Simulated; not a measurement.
# CF (quartet): one geometry, many settings at distance C1–F2 = 1.625 Å

Aim: run CF (quartet) at one geometry under a spread of methods and options, and see what each costs and gives.

The runs use an electronic-structure code, Gaussian basis; the settings change from run to run.

18 further runs of the same task are left out: 14 that didn't finish, 4 set aside as unsound or not needed.

## (1) What is computed

The geometry derives from a PBE0/def2-TZVP stationary point (not a proven minimum). One bond is set to the value named and the two fragments are kept rigid.

2 atoms, charge 0, spin multiplicity 4.

Atoms are counted from 1 here; the program's logs count them from 0.

No contacts short enough for the rule that draws bonds.

## (2) NEVPT4(SD)(3,8)/6-31G

File in.yaml:

```yaml
crystal:
  periodic: [false, false, false]
  atoms:
    - {symbol: C, position_ang: [0.000000, 0.000000, 0.000000]}
    - {symbol: F, position_ang: [0.000000, 0.000000, 1.625000]}
basis:
  gaussian: {orbitals: 6-31G}
magnetization: {spin_polarized: false, initial_magnetization: 3}
correlation: {method: fic_nevpt4_sd, electrons: outside_noble_gas, active_space: {window: {electrons: 3, orbitals: 8}}}
```

On the command line:

```
$ dft run in.yaml --threads 1 --pin off --events-out ev --progress --plain --max-ram 2393MiB
```

Output:

```text
Functional definition: HF
  name "HF"
  cite "Fock, Z. Phys. 61, 126 (1930) doi:10.1007/BF01340294"
  parent pbe
  exchange = exact_x
  correlation = 0
202 factors; integrals over basis functions are off by at most 2.0e-4 eV
mean field evaluation 1: about -3727.1826 eV, gradient 1.3e1 eV
mean field evaluation 2: about -3727.1856 eV, gradient 1.3e1 eV
mean field evaluation 4: about -3728.3382 eV, gradient 3.8e0 eV
mean field evaluation 8: about -3728.5545 eV, gradient 4.7e-1 eV
mean field evaluation 16: about -3728.5631 eV, gradient 2.0e-4 eV
mean field evaluation 32: about -3728.5613 eV, gradient 8.5e-1 eV
mean field -3728.56307624 eV, -137.0221657409 hartree, gradient 2.3e-6 eV, S^2 3.750000; 3 other end points of the search recorded, 0 dependent functions left out
reference -3728.56307624 eV, -137.0221657409 hartree; 9, 6 occupied and 9, 12 virtual orbitals, 202 factors
state -3728.74821205 eV, -137.0289693564 hartree
state -3728.74821205 eV, -137.0289693564 hartree; corrected -3733.22196307 eV, -137.1933766741 hartree
WARN: 2 active orbitals are nearly empty or full. The corrections depend on them more than the energy does, and are more stable in an active space without them
Total energy: -3733.22196307 eV, -137.1933766741 hartree
```

It took 1.3 s on 1 thread of Arm Neoverse V2, shared host.

From the report: 31 determinants; active occupations 1.00, 1.00, 1.00, 0.00, 0.00, 0.00, 0.00, 0.00. The report marks this result as in doubt.

## (3) HF/6-31G

in.yaml: that of step 2 with these lines changed.

```diff
@@ -8,2 +8,3 @@
 magnetization: {spin_polarized: false, initial_magnetization: 3}
-correlation: {method: fic_nevpt4_sd, electrons: outside_noble_gas, active_space: {window: {electrons: 3, orbitals: 8}}}
+hamiltonian: {xc: hf}
+output: {orbitals: {seedname: orbitals}}
```

Same command.

Output:

```text
Functional definition: HF
  name "HF"
  cite "Fock, Z. Phys. 61, 126 (1930) doi:10.1007/BF01340294"
  parent pbe
  exchange = exact_x
  correlation = 0
202 factors; integrals over basis functions are off by at most 2.0e-4 eV
mean field evaluation 1: about -3727.1826 eV, gradient 1.3e1 eV
mean field evaluation 2: about -3727.1856 eV, gradient 1.3e1 eV
mean field evaluation 4: about -3728.3382 eV, gradient 3.8e0 eV
mean field evaluation 8: about -3728.5545 eV, gradient 4.7e-1 eV
mean field evaluation 16: about -3728.5631 eV, gradient 2.0e-4 eV
mean field -3728.56307624 eV, -137.0221657409 hartree, gradient 1.8e-5 eV, S^2 3.750000; 0 other end points of the search recorded, 0 dependent functions left out
reference -3728.56307624 eV, -137.0221657409 hartree; 9, 6 occupied and 9, 12 virtual orbitals, 202 factors
Total energy: -3728.56307624 eV, -137.0221657409 hartree
```

It took 0.09 s on 1 thread of Arm Neoverse V2, shared host.

## (4) NEVPT4(SD)(7,5)/6-31G

in.yaml: that of step 3 with these lines changed.

```diff
@@ -8,3 +8,2 @@
 magnetization: {spin_polarized: false, initial_magnetization: 3}
-hamiltonian: {xc: hf}
-output: {orbitals: {seedname: orbitals}}
+correlation: {method: fic_nevpt4_sd, electrons: valence, active_space: {window: {electrons: 7, orbitals: 5}, states: [{multiplicity: 4, weights: [1, 0.5]}], root: 0}}
```

Same command.

Output, shortened:

```text
Functional definition: HF
  name "HF"
  cite "Fock, Z. Phys. 61, 126 (1930) doi:10.1007/BF01340294"
  parent pbe
[...]
343 factors; integrals over basis functions are off by at most 2.8e-8 eV
[...]
mean field -3728.56331205 eV, -137.0221744068 hartree, gradient 2.3e-6 eV, S^2 3.750000; 3 other end points of the search recorded, 0 dependent functions left out
reference -3728.56331205 eV, -137.0221744068 hartree; 9, 6 occupied and 9, 12 virtual orbitals, 343 factors
state -3728.08915976 eV, -137.0047496316 hartree
state -3727.07811215 eV, -136.9675943171 hartree
state -3728.08915976 eV, -137.0047496316 hartree; corrected -3732.58254906 eV, -137.1698786425 hartree
state -3727.07811215 eV, -136.9675943171 hartree; corrected -3730.72221365 eV, -137.1015125771 hartree
Total energy: -3732.58254906 eV, -137.1698786425 hartree
```

Wall time 0.6 s (1 thread of Arm Neoverse V2, shared host).

From the report: 6 determinants; active occupations (of the averaged states) 2.00, 1.66, 1.34, 1.00, 1.00.

## (5) CASCI(3,7)/6-31G

File in.yaml:

```yaml
crystal:
  periodic: [false, false, false]
  atoms:
    - {symbol: C, position_ang: [0.000000, 0.000000, 0.000000]}
    - {symbol: F, position_ang: [0.000000, 0.000000, 1.625000]}
basis:
  gaussian: {orbitals: 6-31G}
magnetization: {spin_polarized: false, initial_magnetization: 3}
correlation: {active_space: {window: {electrons: 3, orbitals: 7}, fixed_orbitals: true}}
```

Launched as before.

Output:

```text
Functional definition: HF
  name "HF"
  cite "Fock, Z. Phys. 61, 126 (1930) doi:10.1007/BF01340294"
  parent pbe
  exchange = exact_x
  correlation = 0
202 factors; integrals over basis functions are off by at most 2.0e-4 eV
mean field evaluation 1: about -3727.1826 eV, gradient 1.3e1 eV
mean field evaluation 2: about -3727.1856 eV, gradient 1.3e1 eV
mean field evaluation 4: about -3728.3382 eV, gradient 3.8e0 eV
mean field evaluation 8: about -3728.5545 eV, gradient 4.7e-1 eV
mean field evaluation 16: about -3728.5631 eV, gradient 2.0e-4 eV
mean field evaluation 32: about -3728.5613 eV, gradient 8.5e-1 eV
mean field -3728.56307624 eV, -137.0221657409 hartree, gradient 2.3e-6 eV, S^2 3.750000; 3 other end points of the search recorded, 0 dependent functions left out
reference -3728.56307624 eV, -137.0221657409 hartree; 9, 6 occupied and 9, 12 virtual orbitals, 202 factors
state -3728.73109234 eV, -137.0283402189 hartree
Total energy: -3728.73109234 eV, -137.0283402189 hartree
```

It took 0.09 s on 1 thread of Arm Neoverse V2, shared host.

From the report: 12 determinants; active occupations 1.00, 1.00, 1.00, 0.00, 0.00, 0.00, 0.00.

## (6) CCSD/def2-SVPD

File in.yaml:

```yaml
crystal:
  periodic: [false, false, false]
  atoms:
    - {symbol: C, position_ang: [0.000000, 0.000000, 0.000000]}
    - {symbol: F, position_ang: [0.000000, 0.000000, 1.625000]}
basis:
  gaussian: {orbitals: def2-SVPD}
magnetization: {spin_polarized: false, initial_magnetization: 3}
hamiltonian: {xc: {name: r2SCAN}}
correlation: {method: ccsd, electrons: outside_noble_gas, diis_vectors: 1}
accuracy: high
scf: {lower_state_search: off}
output: {forces: true}
```

Launched as before.

Output, shortened:

```text
Functional definition: r2SCAN
  name "r2SCAN"
  cite "Furness, Kaplan, Ning, Perdew & Sun, J. Phys. Chem. Lett. 11, 8208 (2020) doi:10.1021/acs.jpclett.0c02405"
  cite "Furness, Kaplan, Ning, Perdew & Sun, J. Phys. Chem. Lett. 11, 9248 (2020) doi:10.1021/acs.jpclett.0c03077"
  parent r2scan
[...]
785 factors; integrals over basis functions are off by at most 3.4e-9 eV
[...]
mean field -3740.67533167 eV, -137.4672829182 hartree, gradient 1.2e-8 eV, S^2 3.750000; 0 other end points of the search recorded, 0 dependent functions left out
2 core orbitals not correlated: weight in the atoms' cores, before any rotation towards them, 1.000 or more for the frozen orbitals, at most 0.000 for the correlated occupied ones
reference -3725.90597488 eV, -136.9245190671 hartree; 7, 4 occupied and 34, 37 virtual orbitals, 785 factors
second order -7.55861996 eV of doubles, -0.34398956 eV of singles
cycle   1  -7.34711723 eV  change    5.5e-1 eV  update   1.1e-1
[...]
cycle  40  -7.74511418 eV  change   -1.4e-9 eV  update  5.7e-10
[...]
Total energy: -3733.65108906 eV, -137.2091467635 hartree
Atom 0 at     0.000000     0.000000     0.000000 Å, force     0.000000     0.000000     4.642937 eV/Å
Atom 1 at     0.000000     0.000000     1.625000 Å, force     0.000000     0.000000    -4.642937 eV/Å
Dipole moment:    -0.000000    -0.000000    -0.333479 e Å
Checks for a lower state left out: starts, cluster_reference, orbital_swaps, neighbouring_geometries, increment
```

It took 12 s on 1 thread of Arm Neoverse V2, shared host.

From the report: correlation -7.7451 eV; T1 0.013; largest double amplitude 0.07. The orbitals are Kohn-Sham ones, so correlation energy and T1 don't compare with those on Hartree-Fock orbitals.

## (7) MRCISD+Q(relaxed)(5,4)/6-31G

File in.yaml:

```yaml
crystal:
  periodic: [false, false, false]
  atoms:
    - {symbol: C, position_ang: [0.000000, 0.000000, 0.000000]}
    - {symbol: F, position_ang: [0.000000, 0.000000, 1.625000]}
basis:
  gaussian: {orbitals: 6-31G}
magnetization: {spin_polarized: false, initial_magnetization: 3}
correlation: {method: fic_mrcisd_q_relaxed, electrons: outside_noble_gas, active_space: {window: {electrons: 5, orbitals: 4}}}
scf: {lower_state_search: off}
```

Launched as before.

Output, shortened:

```text
Functional definition: HF
  name "HF"
  cite "Fock, Z. Phys. 61, 126 (1930) doi:10.1007/BF01340294"
  parent pbe
[...]
202 factors; integrals over basis functions are off by at most 2.0e-4 eV
[...]
mean field -3728.56307624 eV, -137.0221657409 hartree, gradient 2.3e-6 eV, S^2 3.750000; 0 other end points of the search recorded, 0 dependent functions left out
reference -3728.56307624 eV, -137.0221657409 hartree; 9, 6 occupied and 9, 12 virtual orbitals, 202 factors
state -3728.56307624 eV, -137.0221657409 hartree
contracted CI cycle   1: correlation 0.00000000 eV, 0.0000000000 hartree, residual 2.13e1 eV
contracted CI cycle   2: correlation -4.22465581 eV, -0.1552532373 hartree, residual 3.78e0 eV
contracted CI cycle   3: correlation -4.46485208 eV, -0.1640802876 hartree, residual 1.67e0 eV
contracted CI cycle   4: correlation -4.50739340 eV, -0.1656436521 hartree, residual 6.12e-1 eV
contracted CI cycle   5: correlation -4.51396178 eV, -0.1658850359 hartree, residual 2.26e-1 eV
contracted CI cycle   6: correlation -4.51486372 eV, -0.1659181813 hartree, residual 8.14e-2 eV
contracted CI cycle   7: correlation -4.51497718 eV, -0.1659223510 hartree, residual 2.76e-2 eV
contracted CI cycle   8: correlation -4.51499101 eV, -0.1659228593 hartree, residual 1.05e-2 eV
contracted CI cycle   9: correlation -4.51499348 eV, -0.1659229501 hartree, residual 4.39e-3 eV
contracted CI cycle  10: correlation -4.51499388 eV, -0.1659229647 hartree, residual 1.98e-3 eV
contracted CI cycle  11: correlation -4.51499396 eV, -0.1659229677 hartree, residual 8.03e-4 eV
state -3728.56307624 eV, -137.0221657409 hartree; corrected -3733.38826953 eV, -137.1994883237 hartree
WARN: 1 active orbitals are nearly empty or full. The corrections depend on them more than the energy does, and are more stable in an active space without them
Total energy: -3733.38826953 eV, -137.1994883237 hartree
Checks for a lower state left out: stability, starts, cluster_reference, orbital_swaps, neighbouring_geometries, increment
```

Wall time 0.39 s (1 thread of Arm Neoverse V2, shared host).

From the report: 2 determinants; active occupations 2.00, 1.00, 1.00, 1.00. The report marks this result as in doubt.

## (8) CCSD(T) on UHF/def2-SVPD

File in.yaml:

```yaml
crystal:
  periodic: [false, false, false]
  atoms:
    - {symbol: C, position_ang: [0.000000, 0.000000, 0.000000]}
    - {symbol: F, position_ang: [0.000000, 0.000000, 1.625000]}
basis:
  gaussian: {orbitals: def2-SVPD}
magnetization: {spin_polarized: true, initial_magnetization: 3}
correlation: {method: ccsd_t, electrons: all}
scf: {lower_state_search: off}
```

Same command.

Output, shortened:

```text
Functional definition: HF
  name "HF"
  cite "Fock, Z. Phys. 61, 126 (1930) doi:10.1007/BF01340294"
  parent pbe
[...]
423 factors; integrals over basis functions are off by at most 8.0e-4 eV
[...]
mean field -3726.39560291 eV, -136.9425125652 hartree, gradient 1.4e-6 eV, S^2 3.777459; 0 other end points of the search recorded, 0 dependent functions left out
reference -3726.39560291 eV, -136.9425125652 hartree; 9, 6 occupied and 34, 37 virtual orbitals, 423 factors
second order -6.98161234 eV of doubles, -0.00000000 eV of singles
cycle   1  -7.02787577 eV  change   -4.6e-2 eV  update   9.0e-2
[...]
cycle  12  -7.42541885 eV  change   -1.0e-5 eV  update   1.1e-5
perturbative correction -0.21473608 eV, -0.0078914052 hartree
Total energy: -3734.03575783 eV, -137.2232830800 hartree
Checks for a lower state left out: stability, starts, cluster_reference, orbital_swaps, neighbouring_geometries, increment
```

Wall time 0.99 s (1 thread of Arm Neoverse V2, shared host).

From the report: ⟨S²⟩ of the determinant 3.777 (pure quartet: 3.75); correlation -7.6402 eV; T1 0.024; largest double amplitude 0.06.

## (9) CCSD(T)/cc-pVDZ

File in.yaml:

```yaml
crystal:
  periodic: [false, false, false]
  atoms:
    - {symbol: C, position_ang: [0.000000, 0.000000, 0.000000]}
    - {symbol: F, position_ang: [0.000000, 0.000000, 1.625000]}
basis:
  gaussian: {orbitals: cc-pVDZ}
magnetization: {spin_polarized: false, initial_magnetization: 3}
hamiltonian: {xc: {name: PBE0}, pseudopotentials: {relativity: none}}
correlation: {method: ccsd_t, electrons: outside_noble_gas}
output: {forces: true}
```

Same command.

Output, shortened:

```text
Functional definition: PBE0
  name "PBE0"
  cite "Adamo & Barone, J. Chem. Phys. 110, 6158 (1999) doi:10.1063/1.478522"
  cite "Perdew, Burke & Ernzerhof, Phys. Rev. Lett. 77, 3865 (1996) doi:10.1103/PhysRevLett.77.3865"
  parent pbe
[...]
262 factors; integrals over basis functions are off by at most 9.0e-4 eV
[...]
mean field -3741.09445290 eV, -137.4826853390 hartree, gradient 4.3e-6 eV, S^2 3.750000; 0 other end points of the search recorded, 0 dependent functions left out
[...]
2 core orbitals not correlated: weight in the atoms' cores, before any rotation towards them, 1.000 or more for the frozen orbitals, at most 0.000 for the correlated occupied ones
reference -3728.96694319 eV, -137.0370075777 hartree; 7, 4 occupied and 19, 22 virtual orbitals, 262 factors
second order -7.18678829 eV of doubles, -0.31466050 eV of singles
cycle   1  -7.14339218 eV  change    3.5e-1 eV  update   9.2e-2
[...]
cycle  14  -7.48600297 eV  change    2.6e-6 eV  update   7.5e-7
perturbative correction -0.20952629 eV, -0.0076999493 hartree
[...]
Total energy: -3736.66247245 eV, -137.3198130618 hartree
Atom 0 at     0.000000     0.000000     0.000000 Å, force    -0.000000     0.000000     3.933280 eV/Å
Atom 1 at     0.000000     0.000000     1.625000 Å, force    -0.000000     0.000000    -3.933280 eV/Å
Dipole moment:    -0.000000    -0.000000    -0.247625 e Å
```

Wall time 1.4 s (1 thread of Arm Neoverse V2, shared host).

From the report: correlation -7.6955 eV; T1 0.011; largest double amplitude 0.11. The orbitals are Kohn-Sham ones, so correlation energy and T1 don't compare with those on Hartree-Fock orbitals.

## (10) CCSDT on UHF/6-31G

File in.yaml:

```yaml
crystal:
  periodic: [false, false, false]
  atoms:
    - {symbol: C, position_ang: [0.000000, 0.000000, 0.000000]}
    - {symbol: F, position_ang: [0.000000, 0.000000, 1.625000]}
basis:
  gaussian: {orbitals: 6-31G}
magnetization: {spin_polarized: true, initial_magnetization: 3}
correlation: {method: ccsdt, electrons: outside_noble_gas}
accuracy: high
output: {forces: true}
```

Launched as before.

Output, shortened:

```text
Functional definition: HF
  name "HF"
  cite "Fock, Z. Phys. 61, 126 (1930) doi:10.1007/BF01340294"
  parent pbe
[...]
351 factors; integrals over basis functions are off by at most 4.1e-9 eV
[...]
mean field -3728.74449571 eV, -137.0288327837 hartree, gradient 3.8e-8 eV, S^2 3.794924; 6 other end points of the search recorded, 0 dependent functions left out
determinant -3728.74449571 eV, -137.0288327837 hartree, with singles and doubles -3733.32164235 eV, -137.1970398200 hartree
determinant -3727.41225718 eV, -136.9798739206 hartree, with singles and doubles -3730.84794217 eV, -137.1061330153 hartree
determinant -3725.33468180 eV, -136.9035244336 hartree, with singles and doubles -3729.35798210 eV, -137.0513779927 hartree
2 core orbitals not correlated: weight in the atoms' cores, before any rotation towards them, 1.000 or more for the frozen orbitals, at most 0.000 for the correlated occupied ones
reference -3728.74449571 eV, -137.0288327837 hartree; 7, 4 occupied and 9, 12 virtual orbitals, 351 factors
second order -4.00923618 eV of doubles, -0.00000000 eV of singles
cycle   1  -4.11074315 eV  change   -1.0e-1 eV  update   8.3e-2
[...]
cycle  33  -4.68073355 eV  change  -5.5e-10 eV  update  2.4e-10
[...]
Total energy: -3733.42522926 eV, -137.2008465689 hartree
Atom 0 at     0.000000     0.000000     0.000000 Å, force     0.000000     0.000000     3.279014 eV/Å
Atom 1 at     0.000000     0.000000     1.625000 Å, force    -0.000000    -0.000000    -3.279014 eV/Å
Dipole moment:     0.000000    -0.000000    -0.331508 e Å
```

Run time: 4.7 s. Hardware: 1 thread of Arm Neoverse V2, shared host.

From the report: ⟨S²⟩ of the determinant 3.795 (pure quartet: 3.75); correlation -4.6807 eV; T1 0.040; largest double amplitude 0.13.

## (11) All runs side by side

Where basis and cores are those of an earlier FCI/6-31G run (-3733.4408 eV), and the state is the same kind, the miss against it is given. † marks a result that the program doubts.

```
                                            level         correlated  functions  energy (eV)  from FCI (meV)    time
                          NEVPT4(SD)(3,8)/6-31G †  outside noble gas         18   -3733.2220           218.8   1.3 s
                                         HF/6-31G                            18   -3728.5631          4877.7  0.09 s
NEVPT4(SD)(7,5)/6-31G (lowest root of an average)            valence         18   -3732.5825                   0.6 s
                                 CASCI(3,7)/6-31G                            18   -3728.7311          4709.7  0.09 s
              CCSD/def2-SVPD (on r2SCAN orbitals)  outside noble gas         43   -3733.6511                    12 s
                   MRCISD+Q(relaxed)(5,4)/6-31G †  outside noble gas         18   -3733.3883            52.5  0.39 s
                         CCSD(T) on UHF/def2-SVPD                all         43   -3734.0358                  0.99 s
               CCSD(T)/cc-pVDZ (on PBE0 orbitals)  outside noble gas         28   -3736.6625                   1.4 s
                               CCSDT on UHF/6-31G  outside noble gas         18   -3733.4252            15.5   4.7 s
```

## (12) Results

| quantity | value |
| --- | --- |
| runs | 9 |
| quickest | HF/6-31G, 0.09 s |
| slowest | CCSD/def2-SVPD (on r2SCAN orbitals), 12 s |

**Reading.** Total energies in different bases, with other cores or another treatment of relativity can't be set against each other. CCSD/def2-SVPD (on r2SCAN orbitals) took 134 times as long as HF/6-31G; the jobs differ in more than the method. Among the correlated runs with a miss given, it spans +16 to +219 meV. Hartree-Fock, CASSCF and CASCI lack dynamic correlation by design.
